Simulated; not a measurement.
**C2H2OS (SMILES C#CSO): one structure at several levels**

Aim: energy, forces and dipole at a structure displaced at random from a GFN2-xTB minimum, from CCSD(T) and from density functionals.

Computed with an electronic-structure code, Gaussian basis. Level: single points in def2-TZVPP.

Correlated methods freeze the cores.

**1. Where the work starts**

SMILES `C#CSO`, 6 atoms, charge 0, spin multiplicity 1.

Atoms are counted from 1 here; the program's logs count them from 0.

Bond lengths: C1–C2 1.212 Å, C1–H5 1.067 Å, C2–S3 1.684 Å, S3–O4 1.685 Å, O4–H6 1.005 Å. Angles: C2–C1–H5 173.4°, C1–C2–S3 177.6°, C2–S3–O4 100.4°, S3–O4–H6 108.7°.

As a file:

```xyz
6
charge 0, multiplicity 1
C     1.65970   -0.11380   -0.31450
C     0.59210   -0.42110    0.16940
S    -0.89010   -0.78740    0.87880
O    -1.92690    0.10520   -0.10530
H     2.56200    0.09780   -0.84260
H    -2.04880    1.01780    0.29800
```

**2. CCSD(T)/def2-TZVPP**

Contents of run/in.yaml:

```yaml
crystal:
  periodic: [false, false, false]
  atoms:
    - {symbol: C, position_ang: [1.659700, -0.113800, -0.314500]}
    - {symbol: C, position_ang: [0.592100, -0.421100, 0.169400]}
    - {symbol: S, position_ang: [-0.890100, -0.787400, 0.878800]}
    - {symbol: O, position_ang: [-1.926900, 0.105200, -0.105300]}
    - {symbol: H, position_ang: [2.562000, 0.097800, -0.842600]}
    - {symbol: H, position_ang: [-2.048800, 1.017800, 0.298000]}
basis:
  gaussian: {orbitals: def2-TZVPP}
correlation: {method: ccsd_t}
output: {forces: true}
```

The command line of these runs was not kept.

The log of the run, cut to the lines that bear on the results:

```text
Functional definition: HF
  name "HF"
  cite "Fock, Z. Phys. 61, 126 (1930) doi:10.1007/BF01340294"
  parent pbe
[...]
993 factors; integrals over basis functions are off by at most 7.4e-4 eV
[...]
mean field -14946.12073605 eV, -549.2598062054 hartree, gradient 2.6e-6 eV, S^2 0.000000; 0 other end points of the search recorded, 0 dependent functions left out
8 core orbitals not correlated: weight in the atoms' cores, before any rotation towards them, 1.000 or more for the frozen orbitals, at most 0.000 for the correlated occupied ones
reference -14946.12073605 eV, -549.2598062054 hartree; 11, 11 occupied and 144, 144 virtual orbitals, 993 factors
second order -19.49624305 eV of doubles, -0.00000000 eV of singles
cycle   1  -19.31237128 eV  change    1.8e-1 eV  update   1.1e-1
[...]
cycle  14  -20.02088043 eV  change   -4.7e-6 eV  update   1.9e-6
perturbative correction -1.00794394 eV, -0.0370412567 hartree
[...]
working
Total energy: -14967.14956043 eV, -550.0326012474 hartree
Atom 0 at     1.659700    -0.113800    -0.314500 Å, force     0.581019     0.104758    -0.447459 eV/Å
Atom 1 at     0.592100    -0.421100     0.169400 Å, force    -0.373335    -0.038054     0.297194 eV/Å
Atom 2 at    -0.890100    -0.787400     0.878800 Å, force    -0.392095     0.357026    -0.265437 eV/Å
Atom 3 at    -1.926900     0.105200    -0.105300 Å, force    -0.200730     1.293525     0.860523 eV/Å
Atom 4 at     2.562000     0.097800    -0.842600 Å, force    -0.023061    -0.014626     0.140729 eV/Å
Atom 5 at    -2.048800     1.017800     0.298000 Å, force     0.408203    -1.702628    -0.585550 eV/Å
Dipole moment:     0.103221     0.286422     0.088823 e Å
```

Wall time 96 s (4 threads, shared host); peak memory 2.4 GiB.

**3. PBE0-D4/def2-TZVPP**

Changes to run/in.yaml since step 2:

```diff
@@ -11,3 +11,3 @@
   gaussian: {orbitals: def2-TZVPP}
-correlation: {method: ccsd_t}
-output: {forces: true}
+hamiltonian: {xc: pbe0, dispersion: d4}
+output: {forces: true, orbitals: {seedname: orbitals}}
```

The log in run was not kept; the run's report gives a total energy of -14979.636356 eV.

Wall time 1.5 s (4 threads, shared host); peak memory 0.3 GiB.

**4. wB97M-V/def2-TZVPP**

Changes to run/in.yaml since step 3:

```diff
@@ -11,3 +11,3 @@
   gaussian: {orbitals: def2-TZVPP}
-hamiltonian: {xc: pbe0, dispersion: d4}
-output: {forces: true, orbitals: {seedname: orbitals}}
+hamiltonian: {xc: {name: wB97M-V}}
+output: {forces: true}
```

The log of the run, cut to the lines that bear on the results:

```text
Functional definition: wB97M-V
  name "wB97M-V"
  cite "Mardirossian & Head-Gordon, J. Chem. Phys. 144, 214110 (2016) doi:10.1063/1.4952647"
  cite "Becke, J. Chem. Phys. 107, 8554 (1997) doi:10.1063/1.475007"
  cite "Vydrov & Van Voorhis, J. Chem. Phys. 133, 244103 (2010) doi:10.1063/1.3521275"
  # Of w^i u^j: cxij and so on, Table III.
[...]
  gx(w, u) = 1 - cx + cx01*u + cx10*w
  gss(w, u) = css00 + css04*u^4 + css10*w + css20*w^2 + css43*w^4*u^3
  gos(w, u) = cos00 + cos10*w + (cos20 + cos21*u)*w^2 + (cos60 + cos61*u)*w^6
[...]
      + integral(e_c_pw_mod_opposite_spin*gos(b97_w_opposite, b97_u_opposite)) + vv10(b, c)
920 factors; their error is unknown
191 factors; integrals over basis functions are off by at most 1.1e-5 eV
[...]
mean field -14986.24033632 eV, -550.7341743211 hartree, gradient 4.4e-5 eV, S^2 0.000000; 0 other end points of the search recorded, 0 dependent functions left out
[...]
reference -14986.24037405 eV, -550.7341757078 hartree; 19, 19 occupied and 144, 144 virtual orbitals, 920 factors
Total energy: -14986.24037405 eV, -550.7341757078 hartree
Atom 0 at     1.659700    -0.113800    -0.314500 Å, force    -0.682536    -0.267146     0.085897 eV/Å
Atom 1 at     0.592100    -0.421100     0.169400 Å, force     0.737752     0.296607    -0.172405 eV/Å
Atom 2 at    -0.890100    -0.787400     0.878800 Å, force    -0.354346     0.506737    -0.550286 eV/Å
Atom 3 at    -1.926900     0.105200    -0.105300 Å, force     0.001300     1.212142     1.116094 eV/Å
Atom 4 at     2.562000     0.097800    -0.842600 Å, force    -0.069603    -0.024766     0.181001 eV/Å
Atom 5 at    -2.048800     1.017800     0.298000 Å, force     0.367433    -1.723575    -0.660302 eV/Å
Dipole moment:     0.098988     0.284966     0.094518 e Å
```

It took 4.9 s on 4 threads, shared host; peak memory 0.39 GiB.

**5. r2SCAN-D4/def2-TZVPP**

Changes to run/in.yaml since step 4:

```diff
@@ -11,3 +11,3 @@
   gaussian: {orbitals: def2-TZVPP}
-hamiltonian: {xc: {name: wB97M-V}}
+hamiltonian: {xc: r2scan, dispersion: d4}
 output: {forces: true}
```

The log in run was not kept; the run's report gives a total energy of -14985.151962 eV.

Wall time 2.3 s (4 threads, shared host); peak memory 0.18 GiB.

**6. PBE-D4/def2-TZVPP**

Changes to run/in.yaml since step 5:

```diff
@@ -11,3 +11,3 @@
   gaussian: {orbitals: def2-TZVPP}
-hamiltonian: {xc: r2scan, dispersion: d4}
+hamiltonian: {xc: pbe, dispersion: d4}
 output: {forces: true}
```

The log of the run, cut to the lines that bear on the results:

```text
Functional definition: PBE
  name "PBE"
  cite "Perdew, Burke & Ernzerhof, Phys. Rev. Lett. 77, 3865 (1996) doi:10.1103/PhysRevLett.77.3865"
[... 1 set-up line as earlier in the session ...]
[...]
913 factors; their error is unknown
[...]
mean field -14978.85576366 eV, -550.4627962813 hartree, gradient 1.5e-5 eV, S^2 0.000000; 0 other end points of the search recorded, 0 dependent functions left out
[...]
reference -14978.85579718 eV, -550.4627975134 hartree; 19, 19 occupied and 144, 144 virtual orbitals, 913 factors
Total energy: -14978.96583941 eV, -550.4668414906 hartree
Atom 0 at     1.659700    -0.113800    -0.314500 Å, force     0.594757     0.140821    -0.401394 eV/Å
Atom 1 at     0.592100    -0.421100     0.169400 Å, force    -0.883325    -0.247729     0.615808 eV/Å
Atom 2 at    -0.890100    -0.787400     0.878800 Å, force     0.255672     0.260571    -0.304751 eV/Å
Atom 3 at    -1.926900     0.105200    -0.105300 Å, force    -0.436211     1.023406     0.490509 eV/Å
Atom 4 at     2.562000     0.097800    -0.842600 Å, force     0.166686     0.018761     0.008504 eV/Å
Atom 5 at    -2.048800     1.017800     0.298000 Å, force     0.302422    -1.195830    -0.408675 eV/Å
Dipole moment:     0.063366     0.288441     0.078648 e Å
```

Wall time 1.1 s (4 threads, shared host); peak memory 0.16 GiB.

**7. SPW92/def2-TZVPP**

Changes to run/in.yaml since step 6:

```diff
@@ -11,3 +11,3 @@
   gaussian: {orbitals: def2-TZVPP}
-hamiltonian: {xc: pbe, dispersion: d4}
+hamiltonian: {xc: lda}
 output: {forces: true}
```

The log of the run, cut to the lines that bear on the results:

```text
Functional definition: SPW92
  name "SPW92"
  cite "Dirac, Proc. Camb. Phil. Soc. 26, 376 (1930) doi:10.1017/S0305004100016108"
  cite "Slater, Phys. Rev. 81, 385 (1951) doi:10.1103/PhysRev.81.385"
  cite "Perdew & Wang, Phys. Rev. B 45, 13244 (1992) doi:10.1103/PhysRevB.45.13244"
[...]
913 factors; their error is unknown
[...]
mean field -14917.03269959 eV, -548.1908405821 hartree, gradient 6.4e-5 eV, S^2 0.000000; 0 other end points of the search recorded, 0 dependent functions left out
[...]
reference -14917.03273110 eV, -548.1908417401 hartree; 19, 19 occupied and 144, 144 virtual orbitals, 913 factors
Total energy: -14917.03273110 eV, -548.1908417401 hartree
Atom 0 at     1.659700    -0.113800    -0.314500 Å, force    -0.014661    -0.039773    -0.121141 eV/Å
Atom 1 at     0.592100    -0.421100     0.169400 Å, force    -0.903455    -0.188101     0.607843 eV/Å
Atom 2 at    -0.890100    -0.787400     0.878800 Å, force     0.292650     0.686693    -0.873490 eV/Å
Atom 3 at    -1.926900     0.105200    -0.105300 Å, force     0.027033     0.619633     0.840451 eV/Å
Atom 4 at     2.562000     0.097800    -0.842600 Å, force     0.304730     0.055589    -0.067164 eV/Å
Atom 5 at    -2.048800     1.017800     0.298000 Å, force     0.293703    -1.134041    -0.386498 eV/Å
Dipole moment:     0.070451     0.297311     0.085004 e Å
```

It took 0.75 s on 4 threads, shared host; peak memory 0.16 GiB.

**8. BHLYP-D4/def2-TZVPP**

Changes to run/in.yaml since step 7:

```diff
@@ -11,3 +11,3 @@
   gaussian: {orbitals: def2-TZVPP}
-hamiltonian: {xc: lda}
+hamiltonian: {xc: {name: BHLYP}, dispersion: d4}
 output: {forces: true}
```

The log in run was not kept; the run's report gives a total energy of -14985.727766 eV.

It took 1.7 s on 4 threads, shared host; peak memory 0.32 GiB.

**9. The levels compared**

```
   method  RMS force component (eV/Å)  RMS error against CCSD(T) (eV/Å)  angle to CCSD(T) forces (°)  dipole (D)
  CCSD(T)                       0.624                         reference                    reference        1.52
  PBE0-D4                       0.654                             0.337                         30.4        1.53
  wB97M-V                       0.674                             0.460                         41.3        1.52
r2SCAN-D4                       0.592                             0.233                         21.9        1.52
   PBE-D4                       0.536                             0.285                         27.1        1.47
    SPW92                       0.541                             0.399                         39.3        1.52
 BHLYP-D4                       0.963                             0.750                         51.1        1.57
```

Energy less the free neutral atoms in their ground states at the same level (atoms from separate runs):

```
      method                    rung  energy less atoms (eV)  from CCSD(T) (eV)
       SPW92                     LDA                 -28.825             -5.765
      PBE-D4                     GGA                 -25.242             -2.182
   r2SCAN-D4                meta-GGA                 -24.114             -1.054
     PBE0-D4                  hybrid                 -24.118             -1.058
    BHLYP-D4                  hybrid                 -22.440             +0.620
     wB97M-V  range-separated hybrid                 -24.090             -1.030
Hartree-Fock            wavefunction                 -15.173             +7.887
         MP2            wavefunction                 -24.046             -0.986
        CCSD            wavefunction                 -22.369             +0.691
     CCSD(T)            wavefunction                 -23.060                  0
```

Cost and force error (times from a shared host):

```
   method    time  RMS force error (eV/Å)
  CCSD(T)    96 s                       0
  PBE0-D4   1.5 s                   0.337
  wB97M-V   4.9 s                   0.460
r2SCAN-D4   2.3 s                   0.233
   PBE-D4   1.1 s                   0.285
    SPW92  0.75 s                   0.399
 BHLYP-D4   1.7 s                   0.750
```

**10. What came out**

| quantity | value |
| --- | --- |
| energy less free atoms, CCSD(T)/def2-TZVPP | -23.060 eV |
| RMS force component | 0.536 to 0.963 eV/Å over the methods |
| RMS force error | PBE0-D4 0.337, wB97M-V 0.460, r2SCAN-D4 0.233, PBE-D4 0.285, SPW92 0.399, BHLYP-D4 0.750 eV/Å |
| HOMO and LUMO, PBE0-D4 | -6.79 and -1.61 eV |
| T1 diagnostic | 0.015 |

**Reading.** Against CCSD(T) the functionals' energies less atoms differ by -5.765 to +0.620 eV, PBE-D4 by -2.182 eV. The reference is not at the basis limit: in triple zeta CCSD(T) underbinds, which counts against methods that bind more; the gaps are no ranking. For forces r2SCAN-D4 does best and BHLYP-D4 worst. Frozen-core CCSD(T) forces in triple zeta carry basis errors of their own, and this is one geometry, so small gaps rank nothing.
